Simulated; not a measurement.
# Ionisation of C²⁺: one atom, several choices of relativity

Aim: the ionisation energy of C²⁺ ([He] 2s2) to C³⁺ ([He] 2s1) for each choice of relativity, and which comes nearest the tabulated value.

Method: Kohn-Sham, PBE, spin-unpolarised, spherical densities. Code: a radial shooting solver on a logarithmic mesh, Libxc functionals.

2 further runs of the same task are left out: 2 set aside as unsound or not needed.

### Step 1. What is computed

```
element       : carbon (Z = 6)
charge        : +2
electrons     : 4
configuration : [He] 2s2
ion           : C³⁺, [He] 2s1
choices       : non-relativistic; scalar-relativistic; Dirac, 2j+1 shares; scalar-relativistic, finite nucleus; Dirac, 2j+1 shares, finite nucleus; Dirac, c × 100; Dirac, c × 2; Dirac, c × 0.85
```

Outer shells as boxes (Hund's rule):

C²⁺
```
[He] core
2s [↑↓]
```

C³⁺
```
[He] core
2s [↑ ]
```

### Step 2. non-relativistic: C²⁺

The run's settings:

```text
Z 6
configuration [He] 2s2 2p0 3s0
relativity non-relativistic
functional pbe,pbe
spin unpolarised
nucleus point
```

### Step 3. non-relativistic: C³⁺

The run's settings:

```text
Z 6
configuration [He] 2s1
relativity non-relativistic
functional pbe,pbe
spin unpolarised
nucleus point
```

### Step 4. scalar-relativistic: C²⁺

The run's settings:

```text
Z 6
configuration [He] 2s2 2p0 3s0
relativity scalar-relativistic
functional pbe,pbe
spin unpolarised
nucleus point
c 137.035999084
```

### Step 5. scalar-relativistic: C³⁺

The run's settings:

```text
Z 6
configuration [He] 2s1
relativity scalar-relativistic
functional pbe,pbe
spin unpolarised
nucleus point
c 137.035999084
```

### Step 6. Dirac, 2j+1 shares: C²⁺

The run's settings:

```text
Z 6
configuration [He] 2s2 2p0 3s0
relativity Dirac
functional pbe,pbe
spin unpolarised
j_filling average
nucleus point
c 137.035999084
```

### Step 7. Dirac, 2j+1 shares: C³⁺

Settings, as their differences from step 6:

```diff
@@ -1,3 +1,3 @@
 Z 6
-configuration [He] 2s2 2p0 3s0
+configuration [He] 2s1
 relativity Dirac
```

### Step 8. scalar-relativistic, finite nucleus: C²⁺

The run's settings:

```text
Z 6
configuration [He] 2s2 2p0 3s0
relativity scalar-relativistic
functional pbe,pbe
spin unpolarised
nucleus finite rms 2.4702 fm
c 137.035999084
```

### Step 9. scalar-relativistic, finite nucleus: C³⁺

Settings, as their differences from step 8:

```diff
@@ -1,3 +1,3 @@
 Z 6
-configuration [He] 2s2 2p0 3s0
+configuration [He] 2s1
 relativity scalar-relativistic
```

### Step 10. Dirac, 2j+1 shares, finite nucleus: C²⁺

The run's settings:

```text
Z 6
configuration [He] 2s2 2p0 3s0
relativity Dirac
functional pbe,pbe
spin unpolarised
j_filling average
nucleus finite rms 2.4702 fm
c 137.035999084
```

### Step 11. Dirac, 2j+1 shares, finite nucleus: C³⁺

Settings, as their differences from step 10:

```diff
@@ -1,3 +1,3 @@
 Z 6
-configuration [He] 2s2 2p0 3s0
+configuration [He] 2s1
 relativity Dirac
```

### Step 12. Dirac, c × 100: C²⁺

The run's settings:

```text
Z 6
configuration [He] 2s2 2p0 3s0
relativity Dirac
functional pbe,pbe
spin unpolarised
j_filling average
nucleus point
c 13703.59991
```

### Step 13. Dirac, c × 100: C³⁺

Settings, as their differences from step 12:

```diff
@@ -1,3 +1,3 @@
 Z 6
-configuration [He] 2s2 2p0 3s0
+configuration [He] 2s1
 relativity Dirac
```

### Step 14. Dirac, c × 2: C²⁺

The run's settings:

```text
Z 6
configuration [He] 2s2 2p0 3s0
relativity Dirac
functional pbe,pbe
spin unpolarised
j_filling average
nucleus point
c 274.072
```

### Step 15. Dirac, c × 2: C³⁺

Settings, as their differences from step 14:

```diff
@@ -1,3 +1,3 @@
 Z 6
-configuration [He] 2s2 2p0 3s0
+configuration [He] 2s1
 relativity Dirac
```

### Step 16. Dirac, c × 0.85: C²⁺

The run's settings:

```text
Z 6
configuration [He] 2s2 2p0 3s0
relativity Dirac
functional pbe,pbe
spin unpolarised
j_filling average
nucleus point
c 116.4806
```

### Step 17. Dirac, c × 0.85: C³⁺

Settings, as their differences from step 16:

```diff
@@ -1,3 +1,3 @@
 Z 6
-configuration [He] 2s2 2p0 3s0
+configuration [He] 2s1
 relativity Dirac
```

Before running it: what results should come out? Wanted: for each run, relativity; E(C²⁺); Δ-SCF; −ε(HOMO); <r> HOMO; error.

**Answer**, as computed:

| relativity | E(C²⁺) (hartree) | Δ-SCF (eV) | −ε(HOMO) (eV) | <r> HOMO (bohr) | error (eV) |
| --- | --- | --- | --- | --- | --- |
| non-relativistic | -36.46109 | 48.172 | 40.361 | 1.362 | +0.28 |
| scalar-relativistic | -36.47795 | 48.194 | 40.379 | 1.361 | +0.31 |
| Dirac, 2j+1 shares | -36.47795 | 48.194 | 40.378 | 1.361 | +0.31 |
| scalar-relativistic, finite nucleus | -36.47795 | 48.194 | 40.379 | 1.361 | +0.31 |
| Dirac, 2j+1 shares, finite nucleus | -36.47795 | 48.194 | 40.378 | 1.361 | +0.31 |
| Dirac, c × 100 | -36.46109 | 48.172 | 40.361 | 1.362 | +0.28 |
| Dirac, c × 2 | -36.46530 | 48.178 | 40.365 | 1.362 | +0.29 |
| Dirac, c × 0.85 | -36.48444 | 48.202 | 40.385 | 1.361 | +0.31 |

What this shows: The NIST Atomic Spectra Database lists 47.888 eV (measured). Nearest is non-relativistic (+0.28 eV off), farthest scalar-relativistic (+0.31 eV). A non-relativistic run comes nearest only by cancelling errors. Runs with a scaled speed of light are not ranked. The ionisation energies span 0.03 eV, the total energies of C²⁺ 0.635 eV (scaled speeds of light included): most of the change in the total cancels in the difference. From the non-relativistic level to Dirac, 2j+1 shares, finite nucleus the 1s level goes from -308.42 to -308.54 eV and the ionisation energy moves by +0.02 eV. Levels marked c × scale the speed of light and are no model of nature. Spin polarisation and multiplet splitting of open shells are left out at every level.

**Sources of the measured values.**

NIST Atomic Spectra Database reports: ionisation energy of C²⁺ 47.8878 eV.

Cost: 16 timed runs behind this took 0.02 to 0.03 s of wall time each (median 0.02 s), on one thread (processor not recorded).
